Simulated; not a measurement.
BeS (zinc blende, space group No. 216), plane-wave PAW r²SCAN, all energies at zero smearing, with the estimated change up to a 700 eV cutoff added, with one set of potentials and settings (totals compare only within such a set). Cell of 2 atoms (1 Be, 1 S): -1001.597 eV.

| element | reference phase | E (eV/atom) |
|---|---|---|
| Be | P6_3/mmc, 2 atoms in the cell | -93.3361 |
| S | P2/c, 32 atoms in the cell | -905.8150 |

Formation energy per atom, worked out: (-1001.597 − 1×(-93.3361) − 1×(-905.8150))/2 = -1.223 eV/atom (-118 kJ per mol of atoms), at 0 K, without zero-point energy or fitted corrections.

Measured, for comparison: ΔH_f (eV/atom) -1.21 [room temperature; 298 K; as given in Yubo Zhang, Daniil A. Kitchaev, Julia Yang et al., npj Computational Materials (2018), doi:10.1038/s41524-018-0065-z] against -1.22. The calculation is for a static lattice.

Space group F-43m (zinc blende). The cell was relaxed with r²SCAN under the symmetry of its start. The references are the lowest solids computed at this level, not always the standard phases.

Potentials: the earlier of the program's two PAW sets. The files were generated under PBE; for other functionals the program regenerates the frozen cores, and for LDA and PBEsol the local potential too.
